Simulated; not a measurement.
# CO (carbon monoxide) at BLYP/STO-3G

What is the vertical ionisation energy of CO (carbon monoxide) at BLYP/STO-3G? 

The calculation is run with an electronic-structure code.

38 further runs of the same task are left out: 10 that didn't finish, 28 set aside as unsound or not needed.

**The experiment to reproduce.**

NIST CCCBDB quotes, for the gas: vertical ionisation energy 14.01 eV.

How close the calculation comes is told below.

## (1) The system as given

CO: 2 atoms, total charge 0, spin state singlet. SMILES: `[C-]#[O+]`. The shape is that of a PBE0-D4/def2-TZVP optimisation.

Bond lengths: C1–O2 1.123 Å.

## (2) A single-point energy at BLYP/STO-3G

Contents of run.yaml:

```yaml
crystal:
  periodic: [false, false, false]
  atoms:
    - {symbol: C, position_ang: [0.479900, -0.155100, 0.247200]}
    - {symbol: O, position_ang: [-0.479900, 0.155100, -0.247200]}
basis:
  gaussian:
    orbitals: STO-3G
accuracy: high
hamiltonian:
  xc: {name: BLYP}
```

Launch:

```sh
$ dft run run.yaml --threads 1 --pin off --max-ram 2610MiB --events-out events.jsonl --progress --plain --runs-dir runs
```

What it wrote:

```text
Warning: RAYON_NUM_THREADS=1 ignored (pool sized by the plan → 1); use --threads N
Functional definition: BLYP
  name "BLYP"
  parameter beta = 0.0042
  parameter a = 0.04918
  parameter b = 0.132
  parameter c = 0.2533
  parameter d = 0.349
  exchange = b88_x(beta = beta)
  correlation = lyp_c(a = a, b = b, c = c, d = d)
149 factors; integrals over basis functions are off by at most 8.6e-9 eV
mean field evaluation 1: about -3040.2385 eV, gradient 9.8e0 eV
mean field evaluation 2: about -3039.4103 eV, gradient 2.1e1 eV
mean field evaluation 4: about -3040.4769 eV, gradient 3.9e-1 eV
mean field evaluation 8: about -3040.4408 eV, gradient 3.5e-4 eV
mean field evaluation 16: about -3040.4408 eV, gradient 4.8e-9 eV
mean field -3040.44080445 eV, -111.7341386786 hartree, gradient 4.8e-9 eV, S^2 0.000000; 0 other end points of the search recorded, 0 dependent functions left out
reference -3040.44082379 eV, -111.7341393894 hartree; 7, 7 occupied and 3, 3 virtual orbitals, 149 factors
Total energy: -3040.44082379 eV, -111.7341393894 hartree
```

Run time: 0.28 s. Hardware: 1 thread of Intel Xeon Platinum 8375C at 2.90GHz (Ice Lake), shared host.

## (3) The doublet cation, same level

Contents of input.yaml:

```yaml
crystal:
  periodic: [false, false, false]
  atoms:
    - symbol: C
      position_ang: [0.479900, -0.155100, 0.247200]
    - symbol: O
      position_ang: [-0.479900, 0.155100, -0.247200]
basis:
  gaussian:
    orbitals: STO-3G
total_charge: 1
hamiltonian:
  xc: {name: BLYP}
magnetization:
  spin_polarized: true
  initial_magnetization: 1
accuracy: high
```

Launch:

```sh
$ dft run input.yaml --threads 1 --pin off --max-ram 2610MiB --events-out events.jsonl --progress --plain --runs-dir runs
```

What it wrote:

```text
Warning: RAYON_NUM_THREADS=1 ignored (pool sized by the plan → 1); use --threads N
Functional definition: BLYP
  name "BLYP"
  parameter beta = 0.0042
  parameter a = 0.04918
  parameter b = 0.132
  parameter c = 0.2533
  parameter d = 0.349
  exchange = b88_x(beta = beta)
  correlation = lyp_c(a = a, b = b, c = c, d = d)
149 factors; integrals over basis functions are off by at most 8.6e-9 eV
mean field evaluation 1: about -3020.4649 eV, gradient 3.7e1 eV
mean field evaluation 2: about -2927.3114 eV, gradient 1.2e2 eV
mean field evaluation 4: about -3028.2353 eV, gradient 4.8e0 eV
mean field evaluation 8: about -3028.3010 eV, gradient 1.2e-1 eV
mean field evaluation 16: about -3028.3011 eV, gradient 1.1e-6 eV
mean field -3028.30114414 eV, -111.2880143909 hartree, gradient 1.9e-8 eV, S^2 0.758538; 0 other end points of the search recorded, 0 dependent functions left out
reference -3028.30116396 eV, -111.2880151194 hartree; 7, 6 occupied and 3, 4 virtual orbitals, 149 factors
Total energy: -3028.30116396 eV, -111.2880151194 hartree
```

Wall time 0.42 s (1 thread of Intel Xeon Platinum 8375C at 2.90GHz (Ice Lake), shared host).

## (4) What came out

Level: BLYP/STO-3G.

| quantity | value |
| --- | --- |
| singlet CO: total energy | -111.73414 Eh |
| doublet cation: total energy | -111.28802 Eh |
| doublet cation: ⟨S²⟩ | 0.759 |
| vertical ionisation energy (to the doublet cation) | 12.140 eV |

**Reading.** Removing an electron at fixed nuclei costs 12.14 eV (280 kcal/mol). The measured vertical value is 14.01 eV (NIST CCCBDB): this level is 1.87 eV (13 %) too low. In a minimal basis such a difference can be off by several eV, whatever the method.
